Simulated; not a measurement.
# CH2P (doublet): correlated methods under varied settings at a displaced geometry (v1), part 2 of 2

Gaussian basis; the settings change from run to run.

## Step 7: CASSCF(3,6)/cc-pVDZ

The input, in.yaml:

```yaml
crystal:
  periodic: [false, false, false]
  atoms:
    - {symbol: C, position_ang: [0.000764, -0.166820, 1.132784]}
    - {symbol: P, position_ang: [-0.000069, 0.093120, -0.474627]}
    - {symbol: H, position_ang: [0.047895, 0.397698, 2.025441]}
    - {symbol: H, position_ang: [-0.054882, -1.271403, -0.938610]}
basis:
  gaussian: {orbitals: cc-pVDZ}
magnetization: {spin_polarized: false, initial_magnetization: 1}
correlation: {active_space: {window: {electrons: 3, orbitals: 6}, states: [{multiplicity: 2, weights: [1, 1, 1]}], root: 2}}
```

On the command line:

```bash
$ dft run in.yaml --threads 1 --pin off --events-out ev --progress --plain --max-ram 2393MiB
```

Log:

```text
Functional definition: HF
  name "HF"
  cite "Fock, Z. Phys. 61, 126 (1930) doi:10.1007/BF01340294"
  parent pbe
  exchange = exact_x
  correlation = 0
787 factors; integrals over basis functions are off by at most 2.1e-7 eV
mean field evaluation 1: about -10329.6865 eV, gradient 1.6e1 eV
mean field evaluation 2: about -10329.6901 eV, gradient 1.6e1 eV
mean field evaluation 4: about -10331.0538 eV, gradient 2.6e0 eV
mean field evaluation 8: about -10331.2098 eV, gradient 1.2e-1 eV
mean field evaluation 16: about -10331.0139 eV, gradient 4.1e0 eV
mean field -10331.20999515 eV, -379.6649645760 hartree, gradient 2.1e-6 eV, S^2 0.750000; 3 other end points of the search recorded, 0 dependent functions left out
reference -10331.20999515 eV, -379.6649645760 hartree; 12, 11 occupied and 30, 31 virtual orbitals, 787 factors
state -10332.11724462 eV, -379.6983053793 hartree
state -10329.32549773 eV, -379.5957105733 hartree
state -10328.54959739 eV, -379.5671967618 hartree
Total energy: -10328.54959739 eV, -379.5671967618 hartree
```

Run time: 2 s. Hardware: 1 thread of Arm Neoverse V1, shared host.

From the report: 90 determinants; active occupations (of the averaged states) 1.59, 1.00, 0.39, 0.01, 0.00, 0.00.

## Step 8: CCSD(T) on ROHF/cc-pVDZ

in.yaml, as its differences from that of step 7:

```diff
@@ -10,2 +10,2 @@
 magnetization: {spin_polarized: false, initial_magnetization: 1}
-correlation: {active_space: {window: {electrons: 3, orbitals: 6}, states: [{multiplicity: 2, weights: [1, 1, 1]}], root: 2}}
+correlation: {method: ccsd_t, electrons: all}
```

The command is unchanged.

Log:

```text
Functional definition: HF
  name "HF"
  cite "Fock, Z. Phys. 61, 126 (1930) doi:10.1007/BF01340294"
  parent pbe
  exchange = exact_x
  correlation = 0
412 factors; integrals over basis functions are off by at most 1.3e-3 eV
mean field evaluation 1: about -10329.6860 eV, gradient 1.6e1 eV
mean field evaluation 2: about -10329.6900 eV, gradient 1.6e1 eV
mean field evaluation 4: about -10331.0538 eV, gradient 2.6e0 eV
mean field evaluation 8: about -10331.2097 eV, gradient 1.2e-1 eV
mean field evaluation 16: about -10331.1867 eV, gradient 1.3e0 eV
mean field evaluation 32: about -10328.7385 eV, gradient 2.5e1 eV
mean field evaluation 64: about -10328.3785 eV, gradient 2.1e-1 eV
mean field evaluation 96: about -10313.2252 eV, gradient 9.6e0 eV
mean field evaluation 128: about -10325.9188 eV, gradient 3.7e-2 eV
mean field evaluation 160: about -10327.9729 eV, gradient 8.9e0 eV
mean field -10331.20995771 eV, -379.6649632001 hartree, gradient 2.1e-6 eV, S^2 0.750000; 5 other end points of the search recorded, 0 dependent functions left out
mean field evaluation 192: about -10331.6120 eV, gradient 3.0e-1 eV
determinant -10331.20995771 eV, -379.6649632001 hartree, with singles and doubles -10338.66476850 eV, -379.9389224439 hartree
determinant -10328.76846128 eV, -379.5752398612 hartree, with singles and doubles -10335.71670325 eV, -379.8305830442 hartree
determinant -10328.37571224 eV, -379.5608066005 hartree, with singles and doubles -10335.90882283 eV, -379.8376433083 hartree
reference -10331.20995771 eV, -379.6649632001 hartree; 12, 11 occupied and 30, 31 virtual orbitals, 412 factors
second order -6.49068013 eV of doubles, -0.07108905 eV of singles
cycle   1  -7.45466923 eV  change    1.4e-4 eV  update   1.8e-3
cycle   2  -7.45539969 eV  change   -7.3e-4 eV  update   1.1e-3
cycle   3  -7.45482734 eV  change    5.7e-4 eV  update   5.2e-4
cycle   4  -7.45524577 eV  change   -4.2e-4 eV  update   2.6e-4
cycle   5  -7.45570241 eV  change   -4.6e-4 eV  update   9.2e-5
cycle   6  -7.45575218 eV  change   -5.0e-5 eV  update   3.5e-5
cycle   7  -7.45570385 eV  change    4.8e-5 eV  update   2.2e-5
cycle   8  -7.45569709 eV  change    6.8e-6 eV  update   9.0e-6
perturbative correction -0.30928787 eV, -0.0113661197 hartree
Total energy: -10338.97494267 eV, -379.9503211341 hartree
```

Wall time 5.5 s (1 thread of Arm Neoverse V1, shared host).

From the report: correlation -7.7650 eV; T1 0.025; largest double amplitude 0.15.

## Step 9: CCSD(T) on ROHF/cc-pVDZ

in.yaml, as its differences from that of step 8:

```diff
@@ -10,2 +10,4 @@
 magnetization: {spin_polarized: false, initial_magnetization: 1}
-correlation: {method: ccsd_t, electrons: all}
+correlation: {method: ccsd_t, electrons: outside_noble_gas}
+scf: {lower_state_search: off}
+output: {forces: true}
```

Launched as before.

Log:

```text
Functional definition: HF
  name "HF"
  cite "Fock, Z. Phys. 61, 126 (1930) doi:10.1007/BF01340294"
  parent pbe
  exchange = exact_x
  correlation = 0
these checks for a lower state are left out or cut short: starts, cluster_reference, orbital_swaps, neighbouring_geometries, increment
412 factors; integrals over basis functions are off by at most 1.3e-3 eV
mean field evaluation 1: about -10329.6860 eV, gradient 1.6e1 eV
mean field evaluation 2: about -10329.6900 eV, gradient 1.6e1 eV
mean field evaluation 4: about -10331.0538 eV, gradient 2.6e0 eV
mean field evaluation 8: about -10331.2097 eV, gradient 1.2e-1 eV
mean field -10331.20995771 eV, -379.6649632001 hartree, gradient 2.1e-6 eV, S^2 0.750000; 0 other end points of the search recorded, 0 dependent functions left out
6 core orbitals not correlated: weight in the atoms' cores, before any rotation towards them, 1.000 or more for the frozen orbitals, at most 0.000 for the correlated occupied ones
reference -10331.20995771 eV, -379.6649632001 hartree; 6, 5 occupied and 30, 31 virtual orbitals, 412 factors
second order -6.22918009 eV of doubles, -0.07069464 eV of singles
cycle   1  -6.81409598 eV  change   -5.1e-1 eV  update   9.0e-2
cycle   2  -7.11711088 eV  change   -3.0e-1 eV  update   3.6e-2
cycle   3  -7.20687852 eV  change   -9.0e-2 eV  update   2.3e-2
cycle   4  -7.21294728 eV  change   -6.1e-3 eV  update   1.1e-2
cycle   5  -7.21665826 eV  change   -3.7e-3 eV  update   4.9e-3
cycle   6  -7.21714106 eV  change   -4.8e-4 eV  update   1.7e-3
cycle   7  -7.21743557 eV  change   -2.9e-4 eV  update   5.8e-4
cycle   8  -7.21758662 eV  change   -1.5e-4 eV  update   2.8e-4
cycle   9  -7.21748494 eV  change    1.0e-4 eV  update   1.6e-4
cycle  10  -7.21756076 eV  change   -7.6e-5 eV  update   7.0e-5
cycle  11  -7.21755906 eV  change    1.7e-6 eV  update   2.6e-5
cycle  12  -7.21755456 eV  change    4.5e-6 eV  update   1.0e-5
cycle  13  -7.21754544 eV  change    9.1e-6 eV  update   5.0e-6
cycle  14  -7.21754527 eV  change    1.7e-7 eV  update   2.3e-6
cycle  15  -7.21754710 eV  change   -1.8e-6 eV  update   1.3e-6
cycle  16  -7.21754706 eV  change    4.1e-8 eV  update   5.9e-7
perturbative correction -0.30102750 eV, -0.0110625566 hartree
the calculation of the forces begins
Total energy: -10338.72853227 eV, -379.9412657189 hartree
Atom 0 at     0.000764    -0.166820     1.132784 Å, force    -0.025665    -1.105938     0.037434 eV/Å
Atom 1 at    -0.000069     0.093120    -0.474627 Å, force     0.005064     0.309823    -1.396801 eV/Å
Atom 2 at     0.047895     0.397698     2.025441 Å, force     0.038582     0.851535     1.342958 eV/Å
Atom 3 at    -0.054882    -1.271403    -0.938610 Å, force    -0.017981    -0.055420     0.016409 eV/Å
Dipole moment:     0.004350     0.014222     0.028495 e Å
Checks for a lower state left out: starts, cluster_reference, orbital_swaps, neighbouring_geometries, increment
```

Run time: 2.6 s. Hardware: 1 thread of Arm Neoverse V1, shared host.

From the report: correlation -7.5186 eV; T1 0.036; largest double amplitude 0.15.

## Step 10: CCSDT on ROHF/cc-pVDZ

in.yaml, as its differences from that of step 9:

```diff
@@ -10,4 +10,2 @@
 magnetization: {spin_polarized: false, initial_magnetization: 1}
-correlation: {method: ccsd_t, electrons: outside_noble_gas}
-scf: {lower_state_search: off}
-output: {forces: true}
+correlation: {method: ccsdt, electrons: valence}
```

Same command.

Log:

```text
Functional definition: HF
  name "HF"
  cite "Fock, Z. Phys. 61, 126 (1930) doi:10.1007/BF01340294"
  parent pbe
  exchange = exact_x
  correlation = 0
787 factors; integrals over basis functions are off by at most 2.1e-7 eV
mean field evaluation 1: about -10329.6865 eV, gradient 1.6e1 eV
mean field evaluation 2: about -10329.6901 eV, gradient 1.6e1 eV
mean field evaluation 4: about -10331.0538 eV, gradient 2.6e0 eV
mean field evaluation 8: about -10331.2098 eV, gradient 1.2e-1 eV
mean field evaluation 16: about -10331.1873 eV, gradient 1.3e0 eV
mean field evaluation 32: about -10328.7386 eV, gradient 2.5e1 eV
mean field evaluation 64: about -10328.3782 eV, gradient 2.1e-1 eV
mean field evaluation 96: about -10311.0682 eV, gradient 2.8e1 eV
mean field evaluation 128: about -10325.9188 eV, gradient 7.0e-3 eV
mean field evaluation 160: about -10328.3601 eV, gradient 7.2e-1 eV
mean field -10331.20999515 eV, -379.6649645760 hartree, gradient 2.1e-6 eV, S^2 0.750000; 5 other end points of the search recorded, 0 dependent functions left out
mean field evaluation 192: about -10331.6167 eV, gradient 3.2e-4 eV
determinant -10331.20999515 eV, -379.6649645760 hartree, with singles and doubles -10338.42665656 eV, -379.9301719915 hartree
determinant -10328.76849533 eV, -379.5752411127 hartree, with singles and doubles -10335.47675857 eV, -379.8217652396 hartree
determinant -10328.37575837 eV, -379.5608082957 hartree, with singles and doubles -10335.67140822 eV, -379.8289184823 hartree
6 core orbitals not correlated: weight in the atoms' cores, before any rotation towards them, 1.000 or more for the frozen orbitals, at most 0.000 for the correlated occupied ones
reference -10331.20999515 eV, -379.6649645760 hartree; 6, 5 occupied and 30, 31 virtual orbitals, 787 factors
second order -6.22921043 eV of doubles, -0.07069501 eV of singles
cycle   1  -6.81409875 eV  change   -5.1e-1 eV  update   1.0e-1
cycle   2  -7.25749162 eV  change   -4.4e-1 eV  update   5.0e-2
cycle   3  -7.55987090 eV  change   -3.0e-1 eV  update   3.3e-2
cycle   4  -7.53364682 eV  change    2.6e-2 eV  update   1.4e-2
cycle   5  -7.54116628 eV  change   -7.5e-3 eV  update   9.9e-3
cycle   6  -7.55247378 eV  change   -1.1e-2 eV  update   4.2e-3
cycle   7  -7.55178661 eV  change    6.9e-4 eV  update   2.3e-3
cycle   8  -7.55251312 eV  change   -7.3e-4 eV  update   1.5e-3
cycle   9  -7.55378332 eV  change   -1.3e-3 eV  update   8.7e-4
cycle  10  -7.55315476 eV  change    6.3e-4 eV  update   5.4e-4
cycle  11  -7.55393544 eV  change   -7.8e-4 eV  update   3.1e-4
cycle  12  -7.55399304 eV  change   -5.8e-5 eV  update   1.6e-4
cycle  13  -7.55410885 eV  change   -1.2e-4 eV  update   9.6e-5
cycle  14  -7.55413225 eV  change   -2.3e-5 eV  update   5.4e-5
cycle  15  -7.55414139 eV  change   -9.1e-6 eV  update   3.2e-5
cycle  16  -7.55413531 eV  change    6.1e-6 eV  update   1.4e-5
cycle  17  -7.55413559 eV  change   -2.8e-7 eV  update   6.2e-6
cycle  18  -7.55413607 eV  change   -4.8e-7 eV  update   3.3e-6
cycle  19  -7.55413576 eV  change    3.1e-7 eV  update   1.7e-6
cycle  20  -7.55413546 eV  change    3.0e-7 eV  update   9.5e-7
Total energy: -10338.76413061 eV, -379.9425739337 hartree
```

It took 24 s on 1 thread of Arm Neoverse V1, shared host; peak memory 0.25 GiB.

From the report: correlation -7.5541 eV; T1 0.036; largest double amplitude 0.17.

## Step 11: All runs side by side

Where basis and cores are those of an earlier RCCSDT(Q)/cc-pVDZ run (-10338.7869 eV), and the state is the same kind, the miss against it is given.

```tsv
level	correlated	functions	energy (eV)	from RCCSDT(Q) (meV)	time
CISD/def2-mTZVP	valence	47	-10337.6965		2.7 s
BCCD(T)/6-31G (on PBE0 orbitals)	valence	26	-10333.5756		0.84 s
HF/6-31++G**		54	-10330.7662		0.57 s
NEVPT4(SD)(3,8)/6-31G	all	26	-10333.5962		2.2 s
CCSDT on ROHF/STO-3G	outside noble gas	16	-10217.1359		0.78 s
CASSCF(3,6)/cc-pVDZ (excited root 2 of an average)		42	-10328.5496		2 s
CCSD(T) on ROHF/cc-pVDZ	all	42	-10338.9749		5.5 s
CCSD(T) on ROHF/cc-pVDZ	outside noble gas	42	-10338.7285	58.3	2.6 s
CCSDT on ROHF/cc-pVDZ	valence	42	-10338.7641	22.7	24 s
```

## Step 12: What came out

The summary covers parts 1 to 2.

| quantity | value |
| --- | --- |
| runs | 9 |
| quickest | HF/6-31++G**, 0.57 s |
| slowest | CCSDT on ROHF/cc-pVDZ, 24 s |

What this shows: Total energies in different bases, with other cores or another treatment of relativity can't be set against each other. CCSDT on ROHF/cc-pVDZ took 41 times as long as HF/6-31++G**; the jobs differ in more than the method. Among the correlated runs with a miss given, it spans +23 to +58 meV.
